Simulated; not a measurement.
YN (rock salt, Fm-3m) is relaxed with r²SCAN (plane waves, PAW). What lattice parameters of the conventional cell result?

a = 4.896 Å.

Is it a metal or does it have a gap at this level?

A gap of 0.58 eV, indirect.

Measured, for comparison: a (Å) 4.877 [temperature not stated; as given in G. Soto, M.G. Moreno-Armenta, A. Reyes-Serrato, Computational Materials Science (2007), arXiv:cond-mat/0703568] against 4.896. The calculation is for a static lattice.

The r²SCAN relaxation kept the symmetry of its start. The run is not spin-polarised. Scalar-relativistic: spin–orbit coupling is off unless named, which matters more the heavier the elements.

Potentials: the later of the program's two PAW sets.
